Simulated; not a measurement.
AlP (zinc blende, space group No. 216), r²SCAN (plane waves, PAW), all energies at zero smearing, with the estimated change up to a 700 eV cutoff added, with one set of potentials and settings (totals compare only within such a set). Cell of 2 atoms (1 Al, 1 P): -1301.071 eV.

```json
[
 {"element": "Al", "reference phase": "Fm-3m, 1 atoms in the cell", "E (eV/atom)": "-540.4106"},
 {"element": "P", "reference phase": "Cmce, 4 atoms in the cell", "E (eV/atom)": "-759.1670"}
]
```

Formation energy per atom, worked out: (-1301.071 − 1×(-540.4106) − 1×(-759.1670))/2 = -0.747 eV/atom (-72 kJ per mol of atoms), at 0 K, without zero-point energy or fitted corrections.

Measured, for comparison: ΔH_f (eV/atom) -0.85 [room temperature; 298 K; as given in Amanda Wang, Ryan Kingsbury, Matthew McDermott et al., Scientific Reports (2021), doi:10.1038/s41598-021-94550-5] against -0.75. The calculation is for a static lattice.

Space group F-43m (zinc blende). Symmetry was held in the r²SCAN relaxation; phonons on a q-mesh show no instability. The references are the lowest solids computed at this level, not always the standard phases.

Potentials: the earlier of the program's two PAW sets. The files were generated under PBE; for other functionals the program regenerates the frozen cores, and for LDA and PBEsol the local potential too.
